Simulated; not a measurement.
SrTiO3 (cubic perovskite, Pm-3m) is relaxed with the unnamed program at the LDA level (PAW). What lattice parameters of the conventional cell result?

a = 3.854 Å.

Is it a metal or does it have a gap at this level?

A gap of 1.85 eV, indirect.

Measured, for comparison: gap (eV) 3.59 [indirect; static lattice; as given in Anna Miglio, Véronique Brousseau-Couture, Emile Godbout et al., npj Computational Materials (2020), arXiv:2011.12765] against 1.85 (no spin–orbit coupling); a (Å) 3.890 [0 K or low temperature; 0 K; as given in D. I. Bilc, R. Orlando, R. Shaltaf et al., Physical Review B (2008), arXiv:0805.0753] against 3.854. The calculation is for a static lattice.

The cell was relaxed with LDA under the symmetry of its start. At this level the phase is dynamically unstable (imaginary phonons). No spin polarisation was allowed. Spin–orbit coupling is left out wherever it is not named.

Potentials: the later of the program's two PAW sets.
